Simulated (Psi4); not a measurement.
# CO2 (SMILES O=C=O): M06-2X/cc-pVTZ

Aim: the vertical ionisation energy of CO2 at M06-2X/cc-pVTZ, from 2 runs. 

The calculation is run with Psi4 1.11.

1 further run of the same task is left out (set aside as unsound or not needed).

**What was measured.**

NIST CCCBDB quotes, for the gas: vertical ionisation energy 13.78 eV.

How close the calculation comes is told below.

### 1 The system as given

The species is CO2 (3 atoms), meant as a singlet with charge 0. SMILES: `O=C=O`. The shape is that of a PBE0-D4/def2-TZVP optimisation.

Bond lengths: O1–C2 1.157 Å, C2–O3 1.157 Å. Angles: O1–C2–O3 180.0°.

### 2 Energy and forces at M06-2X/cc-pVTZ

co2.dat

```
memory 1600 mb

molecule geom {
  0 1
  O      0.371620    -1.091900     0.088230
  C      0.000120     0.000050     0.000070
  O     -0.371750     1.091850    -0.088290
  symmetry c1
}

set {
  basis                cc-pVTZ
  puream               true
  e_convergence        1e-09
  d_convergence        1e-08
  scf_type             pk
  dft_radial_points    99
  dft_spherical_points 590
}

result = gradient("m06-2x")
```

Started as:

```console
$ psi4 -i co2.dat -o co2.out -n 1
```

co2.out:

```text
[...]
  Running in c1 symmetry.
[...]
  Nuclear repulsion =   58.554711849314685
[...]
  Multiplicity = 1
[...]
  Nalpha       = 11
  Nbeta        = 11
[...]
    Number of basis functions: 90
[...]
   @RKS iter   1:  -188.49391896043880   -4.57390e-01   6.21537e-03 ADIIS/DIIS
[...]
   @RKS iter  10:  -188.59160435886494   -2.16005e-12   1.55922e-09 DIIS
[...]
    Orbital Energies [Eh]
    ---------------------
    Doubly Occupied:
       1A    -19.710774     2A    -19.710720     3A    -10.737478
       4A     -1.297369     5A     -1.248646     6A     -0.664198
       7A     -0.613716     8A     -0.611229     9A     -0.611229
      10A     -0.451457    11A     -0.451457
[...]
  @RKS Final Energy:  -188.59160435886494
   => Energetics <=
    Nuclear Repulsion Energy =             58.5547118493146854
    One-Electron Energy =                -373.0940444377388303
    Two-Electron Energy =                 136.7826169666550129
    DFT Exchange-Correlation Energy =     -10.8348887370957989
    Empirical Dispersion Energy =           0.0000000000000000
    VV10 Nonlocal Energy =                  0.0000000000000000
    Total Energy =                       -188.5916043588649416
[...]
 Multipole Moments:
 ------------------------------------------------------------------------------------
     Multipole            Electronic (a.u.)      Nuclear  (a.u.)        Total (a.u.)
 ------------------------------------------------------------------------------------
 L = 1.  Multiply by 2.5417464519 to convert [e a0] to [Debye]
 Dipole X            :          0.0002286           -0.0000006            0.0002280
 Dipole Y            :          0.0000969           -0.0000002            0.0000967
 Dipole Z            :          0.0000000           -0.0000000            0.0000000
 Magnitude           :                                                    0.0002477
[...]
  -Total Gradient:
     Atom            X                  Y                   Z
    ------   -----------------  -----------------  -----------------
       1        0.001048224453    -0.003194043357    -0.000000000000
       2        0.000059444576     0.000034824569     0.000000000000
       3       -0.001107278515     0.003159355736     0.000000000000
[...]
```

Wall time 45 s (1 thread of AMD EPYC, shared host); peak memory 0.84 GiB.

### 3 The doublet cation: the energy at UM06-2X/cc-pVTZ

calc.in

```
memory 1600 MB

molecule mol {
  1 2
  O      0.371620    -1.091900     0.088230
  C      0.000120     0.000050     0.000070
  O     -0.371750     1.091850    -0.088290
  units angstrom
  symmetry c1
}

set {
  basis                cc-pVTZ
  reference            uks
  puream               true
  e_convergence        1e-09
  d_convergence        1e-08
  scf_type             pk
  dft_radial_points    99
  dft_spherical_points 590
  maxiter              100
}

E, wfn = energy('m06-2x', return_wfn=True)
oeprop(wfn, 'WIBERG_LOWDIN_INDICES', 'MULLIKEN_CHARGES', 'QUADRUPOLE')
print_variables()
```

Started as:

```console
$ psi4 -n 1 calc.in calc.out
```

calc.out:

```text
[...]
  Running in c1 symmetry.
[...]
  Nuclear repulsion =   58.554711849314685
[...]
  Multiplicity = 2
[...]
  Nalpha       = 11
  Nbeta        = 10
[...]
    Number of basis functions: 90
[...]
   @UKS iter   1:  -188.02851995463465    8.00931e-03   3.48476e-03 ADIIS/DIIS
[...]
   @UKS iter  12:  -188.07532028136751   -2.16005e-12   1.32765e-09 DIIS
[...]
   @S^2 Observed:                7.891024141E-01
[...]
    Orbital Energies [Eh]
    ---------------------
    Alpha Occupied:
       1A    -20.140658     2A    -20.140608     3A    -11.105927
       4A     -1.697028     5A     -1.658183     6A     -1.041518
       7A     -1.006903     8A     -0.996954     9A     -0.981310
      10A     -0.880690    11A     -0.841747
    Alpha Virtual:
      12A     -0.279583    13A     -0.264803    14A     -0.214188
      15A      0.021534    16A      0.022734    17A      0.027314
      18A      0.075605    19A      0.279866    20A      0.309541
      21A      0.309666    22A      0.309888    23A      0.317967
      24A      0.331105    25A      0.502107    26A      0.514209
[...]
  @UKS Final Energy:  -188.07532028136751
   => Energetics <=
    Nuclear Repulsion Energy =             58.5547118493146854
    One-Electron Energy =                -364.6507732849559602
    Two-Electron Energy =                 128.6376333550593927
    DFT Exchange-Correlation Energy =     -10.6168922007856423
    Empirical Dispersion Energy =           0.0000000000000000
    VV10 Nonlocal Energy =                  0.0000000000000000
    Total Energy =                       -188.0753202813675102
[...]
 Multipole Moments:
 ------------------------------------------------------------------------------------
     Multipole            Electronic (a.u.)      Nuclear  (a.u.)        Total (a.u.)
 ------------------------------------------------------------------------------------
 L = 1.  Multiply by 2.5417464519 to convert [e a0] to [Debye]
 Dipole X            :          0.0002695           -0.0000006            0.0002689
 Dipole Y            :          0.0000764           -0.0000002            0.0000762
 Dipole Z            :         -0.0000000           -0.0000000           -0.0000000
 Magnitude           :                                                    0.0002795
 L = 2.  Multiply by 1.3450342976 to convert [e a0^2] to [Debye ang]
 Quadrupole XX       :        -16.7568105            7.8920049           -8.8648055
 Quadrupole XY       :         23.0628888          -23.2618525           -0.1989637
[...]
  Mulliken Charges: (a.u.)
   Center  Symbol    Alpha    Beta     Spin     Total
       1     O     4.20706  3.58773  0.61933  0.20521
       2     C     2.58589  2.82452 -0.23863  0.58958
       3     O     4.20704  3.58775  0.61930  0.20521
   Total alpha = 11.00000, Total beta = 10.00000, Total charge =  1.00000
  Wiberg Bond Indices using Orthogonal Lowdin Orbitals:
  Total Bond Index:
  Irrep: 1 Size: 3 x 3
[...]
```

Run time: 61 s. Hardware: 1 thread of AMD EPYC, shared host; peak memory 0.84 GiB.

### 4 Outcome

Level: M06-2X/cc-pVTZ.

| quantity | value |
| --- | --- |
| singlet CO2: total energy | -188.59160 Eh |
| singlet CO2: dipole moment | 0.00 D |
| singlet CO2: HOMO energy | -12.28 eV |
| singlet CO2: LUMO energy | 2.28 eV |
| singlet CO2: HOMO–LUMO gap | 14.57 eV |
| singlet CO2: largest force on an atom | 0.173 eV/Å |
| doublet cation: total energy | -188.07532 Eh |
| doublet cation: HOMO energy (highest over α and β) | -22.09 eV |
| doublet cation: LUMO energy (lowest over α and β) | -15.86 eV |
| doublet cation: ⟨S²⟩ | 0.789 |
| vertical ionisation energy (to the doublet cation) | 14.049 eV |

**Reading.** The vertical ionisation energy comes to 14.05 eV (324 kcal/mol). −ε(HOMO) before ionisation, 12.28 eV, is 1.76 eV below this ionisation energy. The measured vertical value is 13.78 eV (NIST CCCBDB): this level is 0.27 eV (2.0 %) too high.
